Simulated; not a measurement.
# AlBH (doublet): B97M-V, PBE0, B3LYP over a scan of the scale of all distances, 6-31G, part 2 of 3

Gaussian basis; 6-31G, all electrons in the functionals. The steps go on from the part before.

**10. PBE0, 0.883**

in.yaml

```yaml
crystal:
  periodic: [false, false, false]
  atoms:
    - {symbol: B, position_ang: [0.000000, -0.122560, 1.338559]}
    - {symbol: Al, position_ang: [0.000000, 0.085480, -0.483290]}
    - {symbol: H, position_ang: [0.000000, -0.973652, -1.419993]}
basis:
  gaussian: {orbitals: 6-31G}
magnetization: {spin_polarized: true, initial_magnetization: 1}
hamiltonian: {xc: {name: PBE0}}
output: {orbitals: {seedname: orbitals}}
```

Launch:

```sh
dft run in.yaml --threads 1 --pin off --events-out ev --progress --plain --max-ram 2393MiB
```

The program printed, cut to the lines that bear on the results:

```text
Functional definition: PBE0
  name "PBE0"
  cite "Adamo & Barone, J. Chem. Phys. 110, 6158 (1999) doi:10.1063/1.478522"
  cite "Perdew, Burke & Ernzerhof, Phys. Rev. Lett. 77, 3865 (1996) doi:10.1103/PhysRevLett.77.3865"
  parent pbe
[...]
296 factors; integrals over basis functions are off by at most 1.3e-4 eV
[...]
mean field -7278.00342785 eV, -267.4616927657 hartree, gradient 2.9e-6 eV, S^2 1.554028; 10 other end points of the search recorded, 0 dependent functions left out
reference -7278.00345430 eV, -267.4616937377 hartree; 10, 9 occupied and 14, 15 virtual orbitals, 296 factors
Total energy: -7278.00345430 eV, -267.4616937377 hartree
```

It took 4.2 s on 1 thread of Arm Neoverse V1, shared host.

From the report: ⟨S²⟩ of the determinant 1.554 (pure doublet: 0.75). The determinant is far from a pure spin state, so its energy mixes those of several spin states (harmless only where they are near-degenerate, as at dissociation).

**11. PBE0, 1.000**

in.yaml

```yaml
crystal:
  periodic: [false, false, false]
  atoms:
    - {symbol: B, position_ang: [0.000000, -0.138799, 1.515922]}
    - {symbol: Al, position_ang: [0.000000, 0.096806, -0.547327]}
    - {symbol: H, position_ang: [0.000000, -1.102664, -1.608146]}
basis:
  gaussian: {orbitals: 6-31G}
magnetization: {spin_polarized: true, initial_magnetization: 1}
hamiltonian: {xc: {name: PBE0}}
output: {orbitals: {seedname: orbitals}}
```

The command is unchanged.

The program printed, cut to the lines that bear on the results:

```text
Functional definition: PBE0
  name "PBE0"
  cite "Adamo & Barone, J. Chem. Phys. 110, 6158 (1999) doi:10.1063/1.478522"
  cite "Perdew, Burke & Ernzerhof, Phys. Rev. Lett. 77, 3865 (1996) doi:10.1103/PhysRevLett.77.3865"
  parent pbe
[...]
296 factors; integrals over basis functions are off by at most 1.5e-4 eV
[...]
mean field -7278.79473721 eV, -267.4907728481 hartree, gradient 8.9e-6 eV, S^2 1.445326; 7 other end points of the search recorded, 0 dependent functions left out
reference -7278.79476436 eV, -267.4907738459 hartree; 10, 9 occupied and 14, 15 virtual orbitals, 296 factors
Total energy: -7278.79476436 eV, -267.4907738459 hartree
```

Run time: 3 s. Hardware: 1 thread of Arm Neoverse V1, shared host.

From the report: ⟨S²⟩ of the determinant 1.445 (pure doublet: 0.75). The determinant is far from a pure spin state, so its energy mixes those of several spin states (harmless only where they are near-degenerate, as at dissociation).

**12. PBE0, 1.114**

in.yaml

```yaml
crystal:
  periodic: [false, false, false]
  atoms:
    - {symbol: B, position_ang: [0.000000, -0.154622, 1.688737]}
    - {symbol: Al, position_ang: [0.000000, 0.107842, -0.609722]}
    - {symbol: H, position_ang: [0.000000, -1.228368, -1.791474]}
basis:
  gaussian: {orbitals: 6-31G}
magnetization: {spin_polarized: true, initial_magnetization: 1}
hamiltonian: {xc: {name: PBE0}}
output: {forces: true, orbitals: {seedname: orbitals}}
```

The command is unchanged.

The program printed:

```text
Functional definition: PBE0
  name "PBE0"
  cite "Adamo & Barone, J. Chem. Phys. 110, 6158 (1999) doi:10.1063/1.478522"
  cite "Perdew, Burke & Ernzerhof, Phys. Rev. Lett. 77, 3865 (1996) doi:10.1103/PhysRevLett.77.3865"
  parent pbe
  parameter a = 0.25
  parameter kappa = 0.804
  parameter beta = 0.06672455060314922
  exchange = (1 - a)*pbe_x(kappa = kappa, mu = beta*pi^2/3) + a*exact_x
  correlation = pbe_c(beta = beta)
296 factors; integrals over basis functions are off by at most 1.5e-4 eV
mean field evaluation 1: about -7278.2172 eV, gradient 4.9e0 eV
mean field evaluation 2: about -7278.4048 eV, gradient 3.2e0 eV
mean field evaluation 4: about -7278.5553 eV, gradient 6.1e-1 eV
mean field evaluation 8: about -7278.5853 eV, gradient 1.6e-1 eV
mean field evaluation 16: about -7278.5932 eV, gradient 6.6e-4 eV
mean field evaluation 32: about -7278.5932 eV, gradient 1.9e-8 eV
mean field -7278.59316601 eV, -267.4833652431 hartree, gradient 1.6e-8 eV, S^2 0.860050; 4 other end points of the search recorded, 0 dependent functions left out
the calculation of the forces begins
reference -7278.59319337 eV, -267.4833662486 hartree; 10, 9 occupied and 14, 15 virtual orbitals, 296 factors
Total energy: -7278.59319337 eV, -267.4833662486 hartree
Atom 0 at     0.000000    -0.154622     1.688737 Å, force     0.000000     0.005480    -0.227518 eV/Å
Atom 1 at     0.000000     0.107842    -0.609722 Å, force    -0.000000    -0.827868    -0.535070 eV/Å
Atom 2 at     0.000000    -1.228368    -1.791474 Å, force    -0.000000     0.822388     0.762587 eV/Å
Dipole moment:     0.000000     0.053752    -0.082115 e Å
```

Wall time 2.8 s (1 thread of Arm Neoverse V1, shared host).

From the report: ⟨S²⟩ of the determinant 0.860 (pure doublet: 0.75).

From 1.000: +0.202 eV.

The fields below are evaluated on a grid from the run's orbitals.

Frontier orbitals at PBE0/6-31G (alpha spin), with the share of their density that lies nearest to each atom:

```
orbital  energy (eV)                     lies on
 HOMO-1        -6.34  B1 47 %; Al2 31 %; H3 23 %
   HOMO        -5.37           B1 49 %; Al2 45 %
   LUMO        -3.25           B1 55 %; Al2 39 %
```

ELF in a plane through or near 3 of the atoms.

Ten even steps from ' ' (0.00) to '@' (1.00):
```
                                                        
                                                        
                                    ........            
              ..::::..          ::--========::..        
          ..++##%%##++::      ..==****######**++::      
          ++@@@@@@@@%%++..  ..::**##%%%%%%%%%%%%**::    
      ..++@@@@@@@@@@@@%%--::--++%%%%@@%%@@@@@@@@@@**    
      ..%%@@@@@@@@@@@@@@++====**%%@@@@==##@@@@@@@@%%::  
      --%%@@@@@@@@@@@@@@++==++##@@@@++==--##@@@@@@@@--  
      --%%@@@@@@@@@@@@##....::++@@@@==@@****@@@@@@@@--  
      ..##@@@@@@@@@@##..****--  %%@@%%::==@@@@@@@@%%::  
        --##@@@@@@%%==..%%##**..##%%%%**%%@@@@@@@@##..  
          --**######==..%%****..%%%%##**##%%@@%%##==    
            ::==++##++..----..::%%%%++====**##**==..    
              ..--**####==++##@@@@%%++::......          
              ..::##%%@@@@@@@@@@@@%%++..                
                ::##%%@@@@@@@@@@@@%%++..                
                ::**%%@@@@@@@@@@@@##++..                
                  ==**%%%%@@@@%%##++::                  
                  ..--++**##****--::..                  
```
The map spans 9.1 Å across and 6.4 Å up, centred on the molecule. Atoms in the plane (x, y in Å): B1 (1.9, 0.3), Al2 (-0.2, -0.6), H3 (-1.7, 0.4).

On the surface of density 0.002 e/bohr³ the electrostatic potential runs from -0.87 V near B1 to 2.69 V near Al2.

The spin density lies nearest to B1 59 %; Al2 35 %.

**13. PBE0, 1.296**

in.yaml

```yaml
crystal:
  periodic: [false, false, false]
  atoms:
    - {symbol: B, position_ang: [0.000000, -0.179883, 1.964635]}
    - {symbol: Al, position_ang: [0.000000, 0.125461, -0.709336]}
    - {symbol: H, position_ang: [0.000000, -1.429053, -2.084157]}
basis:
  gaussian: {orbitals: 6-31G}
magnetization: {spin_polarized: true, initial_magnetization: 1}
hamiltonian: {xc: {name: PBE0}}
output: {forces: true, orbitals: {seedname: orbitals}}
```

Same command.

The program printed:

```text
Functional definition: PBE0
  name "PBE0"
  cite "Adamo & Barone, J. Chem. Phys. 110, 6158 (1999) doi:10.1063/1.478522"
  cite "Perdew, Burke & Ernzerhof, Phys. Rev. Lett. 77, 3865 (1996) doi:10.1103/PhysRevLett.77.3865"
  parent pbe
  parameter a = 0.25
  parameter kappa = 0.804
  parameter beta = 0.06672455060314922
  exchange = (1 - a)*pbe_x(kappa = kappa, mu = beta*pi^2/3) + a*exact_x
  correlation = pbe_c(beta = beta)
296 factors; integrals over basis functions are off by at most 1.1e-4 eV
mean field evaluation 1: about -7276.9079 eV, gradient 7.4e0 eV
mean field evaluation 2: about -7273.2490 eV, gradient 1.8e1 eV
mean field evaluation 4: about -7277.8056 eV, gradient 1.3e0 eV
mean field evaluation 8: about -7277.8472 eV, gradient 9.2e-2 eV
mean field evaluation 16: about -7277.8486 eV, gradient 5.2e-3 eV
mean field evaluation 32: about -7277.8486 eV, gradient 9.1e-6 eV
mean field -7277.84862348 eV, -267.4560038099 hartree, gradient 9.1e-6 eV, S^2 0.799091; 4 other end points of the search recorded, 0 dependent functions left out
the calculation of the forces begins
reference -7277.84865059 eV, -267.4560048064 hartree; 10, 9 occupied and 14, 15 virtual orbitals, 296 factors
Total energy: -7277.84865059 eV, -267.4560048064 hartree
Atom 0 at     0.000000    -0.179883     1.964635 Å, force    -0.000000     0.061792    -0.912876 eV/Å
Atom 1 at     0.000000     0.125461    -0.709336 Å, force     0.000000    -1.481403    -0.415658 eV/Å
Atom 2 at     0.000000    -1.429053    -2.084157 Å, force    -0.000000     1.419612     1.328535 eV/Å
Dipole moment:     0.000000     0.151335     0.173342 e Å
```

Run time: 2 s. Hardware: 1 thread of Arm Neoverse V1, shared host.

From the report: ⟨S²⟩ of the determinant 0.799 (pure doublet: 0.75).

From 1.000: +0.946 eV.

**14. PBE0, 1.507**

in.yaml

```yaml
crystal:
  periodic: [false, false, false]
  atoms:
    - {symbol: B, position_ang: [0.000000, -0.209170, 2.284495]}
    - {symbol: Al, position_ang: [0.000000, 0.145887, -0.824822]}
    - {symbol: H, position_ang: [0.000000, -1.661715, -2.423476]}
basis:
  gaussian: {orbitals: 6-31G}
magnetization: {spin_polarized: true, initial_magnetization: 1}
hamiltonian: {xc: {name: PBE0}}
output: {forces: true, orbitals: {seedname: orbitals}}
```

The command is unchanged.

The program printed:

```text
Functional definition: PBE0
  name "PBE0"
  cite "Adamo & Barone, J. Chem. Phys. 110, 6158 (1999) doi:10.1063/1.478522"
  cite "Perdew, Burke & Ernzerhof, Phys. Rev. Lett. 77, 3865 (1996) doi:10.1103/PhysRevLett.77.3865"
  parent pbe
  parameter a = 0.25
  parameter kappa = 0.804
  parameter beta = 0.06672455060314922
  exchange = (1 - a)*pbe_x(kappa = kappa, mu = beta*pi^2/3) + a*exact_x
  correlation = pbe_c(beta = beta)
296 factors; integrals over basis functions are off by at most 1.7e-4 eV
mean field evaluation 1: about -7275.1047 eV, gradient 9.4e0 eV
mean field evaluation 2: about -7249.4708 eV, gradient 3.5e1 eV
mean field evaluation 4: about -7276.7248 eV, gradient 1.9e0 eV
mean field evaluation 8: about -7276.8046 eV, gradient 1.9e-1 eV
mean field evaluation 16: about -7276.8191 eV, gradient 9.9e-3 eV
mean field evaluation 32: about -7276.8191 eV, gradient 4.8e-5 eV
mean field -7276.81914764 eV, -267.4181712706 hartree, gradient 5.7e-6 eV, S^2 0.764638; 5 other end points of the search recorded, 0 dependent functions left out
the calculation of the forces begins
reference -7276.81917517 eV, -267.4181722824 hartree; 10, 9 occupied and 14, 15 virtual orbitals, 296 factors
Total energy: -7276.81917517 eV, -267.4181722824 hartree
Atom 0 at     0.000000    -0.209170     2.284495 Å, force     0.000000     0.029385    -0.658062 eV/Å
Atom 1 at     0.000000     0.145887    -0.824822 Å, force    -0.000000    -1.462762    -0.688339 eV/Å
Atom 2 at     0.000000    -1.661715    -2.423476 Å, force     0.000000     1.433377     1.346401 eV/Å
Dipole moment:    -0.000000     0.309439     0.465818 e Å
```

It took 1.9 s on 1 thread of Arm Neoverse V1, shared host.

From the report: ⟨S²⟩ of the determinant 0.765 (pure doublet: 0.75).

From 1.000: +1.976 eV.

**15. PBE0, 1.732**

in.yaml

```yaml
crystal:
  periodic: [false, false, false]
  atoms:
    - {symbol: B, position_ang: [0.000000, -0.240400, 2.625577]}
    - {symbol: Al, position_ang: [0.000000, 0.167668, -0.947970]}
    - {symbol: H, position_ang: [0.000000, -1.909814, -2.785309]}
basis:
  gaussian: {orbitals: 6-31G}
magnetization: {spin_polarized: true, initial_magnetization: 1}
hamiltonian: {xc: {name: PBE0}}
output: {orbitals: {seedname: orbitals}}
```

Same command.

The program printed, cut to the lines that bear on the results:

```text
Functional definition: PBE0
  name "PBE0"
  cite "Adamo & Barone, J. Chem. Phys. 110, 6158 (1999) doi:10.1063/1.478522"
  cite "Perdew, Burke & Ernzerhof, Phys. Rev. Lett. 77, 3865 (1996) doi:10.1103/PhysRevLett.77.3865"
  parent pbe
[...]
296 factors; integrals over basis functions are off by at most 2.1e-4 eV
[...]
mean field -7275.91533399 eV, -267.3849567316 hartree, gradient 2.7e-6 eV, S^2 0.834502; 11 other end points of the search recorded, 0 dependent functions left out
reference -7275.91536242 eV, -267.3849577765 hartree; 10, 9 occupied and 14, 15 virtual orbitals, 296 factors
Total energy: -7275.91536242 eV, -267.3849577765 hartree
```

Wall time 3.6 s (1 thread of Arm Neoverse V1, shared host).

From the report: ⟨S²⟩ of the determinant 0.835 (pure doublet: 0.75).

From 1.000: +2.879 eV.

**16. PBE0, 1.979**

in.yaml

```yaml
crystal:
  periodic: [false, false, false]
  atoms:
    - {symbol: B, position_ang: [0.000000, -0.274683, 3.000010]}
    - {symbol: Al, position_ang: [0.000000, 0.191579, -1.083160]}
    - {symbol: H, position_ang: [0.000000, -2.182172, -3.182521]}
basis:
  gaussian: {orbitals: 6-31G}
magnetization: {spin_polarized: true, initial_magnetization: 1}
hamiltonian: {xc: {name: PBE0}}
output: {orbitals: {seedname: orbitals}}
```

Launched as before.

The program printed, cut to the lines that bear on the results:

```text
Functional definition: PBE0
  name "PBE0"
  cite "Adamo & Barone, J. Chem. Phys. 110, 6158 (1999) doi:10.1063/1.478522"
  cite "Perdew, Burke & Ernzerhof, Phys. Rev. Lett. 77, 3865 (1996) doi:10.1103/PhysRevLett.77.3865"
  parent pbe
[...]
297 factors; integrals over basis functions are off by at most 2.0e-4 eV
[...]
mean field -7275.26240070 eV, -267.3609618758 hartree, gradient 9.1e-6 eV, S^2 1.213504; 9 other end points of the search recorded, 0 dependent functions left out
reference -7275.26242986 eV, -267.3609629472 hartree; 10, 9 occupied and 14, 15 virtual orbitals, 297 factors
Total energy: -7275.26242986 eV, -267.3609629472 hartree
```

It took 3.9 s on 1 thread of Arm Neoverse V1, shared host.

From the report: ⟨S²⟩ of the determinant 1.214 (pure doublet: 0.75).

From 1.000: +3.532 eV.

**17. PBE0, 2.377**

in.yaml

```yaml
crystal:
  periodic: [false, false, false]
  atoms:
    - {symbol: B, position_ang: [0.000000, -0.329925, 3.603347]}
    - {symbol: Al, position_ang: [0.000000, 0.230108, -1.300996]}
    - {symbol: H, position_ang: [0.000000, -2.621032, -3.822563]}
basis:
  gaussian: {orbitals: 6-31G}
magnetization: {spin_polarized: true, initial_magnetization: 1}
hamiltonian: {xc: {name: PBE0}}
output: {forces: true, orbitals: {seedname: orbitals}}
```

Launched as before.

The program printed:

```text
Functional definition: PBE0
  name "PBE0"
  cite "Adamo & Barone, J. Chem. Phys. 110, 6158 (1999) doi:10.1063/1.478522"
  cite "Perdew, Burke & Ernzerhof, Phys. Rev. Lett. 77, 3865 (1996) doi:10.1103/PhysRevLett.77.3865"
  parent pbe
  parameter a = 0.25
  parameter kappa = 0.804
  parameter beta = 0.06672455060314922
  exchange = (1 - a)*pbe_x(kappa = kappa, mu = beta*pi^2/3) + a*exact_x
  correlation = pbe_c(beta = beta)
297 factors; integrals over basis functions are off by at most 3.6e-4 eV
mean field evaluation 1: about -7270.7088 eV, gradient 1.1e1 eV
mean field evaluation 2: about -7243.5208 eV, gradient 2.7e1 eV
mean field evaluation 4: about -7272.9385 eV, gradient 6.3e0 eV
mean field evaluation 8: about -7274.2019 eV, gradient 4.4e-1 eV
mean field evaluation 16: about -7274.7772 eV, gradient 1.0e-1 eV
mean field evaluation 32: about -7274.7794 eV, gradient 5.9e-8 eV
mean field evaluation 64: about -7274.6445 eV, gradient 3.9e-2 eV
mean field evaluation 96: about -7274.7751 eV, gradient 4.7e-6 eV
mean field evaluation 128: about -7274.5751 eV, gradient 2.4e-1 eV
mean field evaluation 160: about -7274.7748 eV, gradient 1.3e-1 eV
mean field -7274.77939638 eV, -267.3432117945 hartree, gradient 9.2e-8 eV, S^2 1.573662; 14 other end points of the search recorded, 0 dependent functions left out
the calculation of the forces begins
reference -7274.77942859 eV, -267.3432129781 hartree; 10, 9 occupied and 14, 15 virtual orbitals, 297 factors
Total energy: -7274.77942859 eV, -267.3432129781 hartree
Atom 0 at     0.000000    -0.329925     3.603347 Å, force     0.000000     0.006819    -0.076699 eV/Å
Atom 1 at     0.000000     0.230108    -1.300996 Å, force    -0.000000    -0.250504    -0.142154 eV/Å
Atom 2 at     0.000000    -2.621032    -3.822563 Å, force     0.000000     0.243686     0.218853 eV/Å
Dipole moment:     0.000000     0.243903     0.291929 e Å
```

Run time: 9 s. Hardware: 1 thread of Arm Neoverse V1, shared host.

From the report: ⟨S²⟩ of the determinant 1.574 (pure doublet: 0.75). The determinant is far from a pure spin state, so its energy mixes those of several spin states (harmless only where they are near-degenerate, as at dissociation).

From 1.000: +4.015 eV.

The fields below are evaluated on a grid from the run's orbitals.

Frontier orbitals at PBE0/6-31G (alpha spin), with the share of their density that lies nearest to each atom:

```
orbital  energy (eV)           lies on
 HOMO-1        -7.69  H3 93 %; Al2 7 %
   HOMO        -5.11           B1 99 %
   LUMO        -2.20           B1 96 %
```

ELF in a plane through or near 3 of the atoms.

Ten even steps from '0' (0.00) to '9' (1.00):
```
0000000000000000000000000000
0000000000000000000000000000
0000000000000000000000000000
0000000000000000000000000000
0000278820000000000011244100
0000999970000000002664589700
0004999992012000006997799940
0006999982155300018995199970
0007999982278520018994479970
0005999941599741005997199970
0001999713898665101899589940
0000254227960128600498568700
0000000038924619810065234200
0000000069917709950001000000
0000000158822149972000000000
0000000024664699983000000000
0000000001258999972000000000
0000000000037999951000000000
0000000000013788620000000000
0000000000001344310000000000
```
The map spans 13.4 Å across and 7.8 Å up, centred on the molecule. Atoms in the plane (x, y in Å): B1 (4.1, 0.5), Al2 (-0.5, -1.3), H3 (-3.7, 0.8).

On the surface of density 0.002 e/bohr³ the electrostatic potential runs from -0.97 to 1.89 V.

The spin density lies nearest to B1 37 %; H3 34 %; Al2 29 % (beta excess).

**18. B3LYP, 0.883**

in.yaml

```yaml
crystal:
  periodic: [false, false, false]
  atoms:
    - {symbol: B, position_ang: [0.000000, -0.122560, 1.338559]}
    - {symbol: Al, position_ang: [0.000000, 0.085480, -0.483290]}
    - {symbol: H, position_ang: [0.000000, -0.973652, -1.419993]}
basis:
  gaussian: {orbitals: 6-31G}
magnetization: {spin_polarized: true, initial_magnetization: 1}
hamiltonian: {xc: {name: B3LYP}}
```

Launched as before.

The program printed, cut to the lines that bear on the results:

```text
Functional definition: B3LYP
  name "B3LYP"
  cite "Stephens, Devlin, Chabalowski & Frisch, J. Phys. Chem. 98, 11623 (1994) doi:10.1021/j100096a001"
  cite "Becke, Phys. Rev. A 38, 3098 (1988) doi:10.1103/PhysRevA.38.3098"
  cite "Lee, Yang & Parr, Phys. Rev. B 37, 785 (1988) doi:10.1103/PhysRevB.37.785"
  cite "Vosko, Wilk & Nusair, Can. J. Phys. 58, 1200 (1980) doi:10.1139/p80-159"
[...]
296 factors; integrals over basis functions are off by at most 1.3e-4 eV
[...]
mean field -7282.83357262 eV, -267.6391973118 hartree, gradient 4.1e-6 eV, S^2 1.487480; 10 other end points of the search recorded, 0 dependent functions left out
reference -7282.83376698 eV, -267.6392044546 hartree; 10, 9 occupied and 14, 15 virtual orbitals, 296 factors
Total energy: -7282.83376698 eV, -267.6392044546 hartree
```

Wall time 4.5 s (1 thread of Arm Neoverse V1, shared host).

From the report: ⟨S²⟩ of the determinant 1.487 (pure doublet: 0.75). The determinant is far from a pure spin state, so its energy mixes those of several spin states (harmless only where they are near-degenerate, as at dissociation).

**19. B3LYP, 1.000**

in.yaml

```yaml
crystal:
  periodic: [false, false, false]
  atoms:
    - {symbol: B, position_ang: [0.000000, -0.138799, 1.515922]}
    - {symbol: Al, position_ang: [0.000000, 0.096806, -0.547327]}
    - {symbol: H, position_ang: [0.000000, -1.102664, -1.608146]}
basis:
  gaussian: {orbitals: 6-31G}
magnetization: {spin_polarized: true, initial_magnetization: 1}
hamiltonian: {xc: {name: B3LYP}}
```

The command is unchanged.

The program printed, cut to the lines that bear on the results:

```text
Functional definition: B3LYP
  name "B3LYP"
  cite "Stephens, Devlin, Chabalowski & Frisch, J. Phys. Chem. 98, 11623 (1994) doi:10.1021/j100096a001"
  cite "Becke, Phys. Rev. A 38, 3098 (1988) doi:10.1103/PhysRevA.38.3098"
  cite "Lee, Yang & Parr, Phys. Rev. B 37, 785 (1988) doi:10.1103/PhysRevB.37.785"
  cite "Vosko, Wilk & Nusair, Can. J. Phys. 58, 1200 (1980) doi:10.1139/p80-159"
[...]
296 factors; integrals over basis functions are off by at most 1.5e-4 eV
[...]
mean field -7283.63609681 eV, -267.6686895320 hartree, gradient 3.3e-6 eV, S^2 1.325060; 12 other end points of the search recorded, 0 dependent functions left out
reference -7283.63629898 eV, -267.6686969613 hartree; 10, 9 occupied and 14, 15 virtual orbitals, 296 factors
Total energy: -7283.63629898 eV, -267.6686969613 hartree
```

Run time: 4.5 s. Hardware: 1 thread of Arm Neoverse V1, shared host.

From the report: ⟨S²⟩ of the determinant 1.325 (pure doublet: 0.75). The determinant is far from a pure spin state, so its energy mixes those of several spin states (harmless only where they are near-degenerate, as at dissociation).

(Continued in part 3 of 3.)
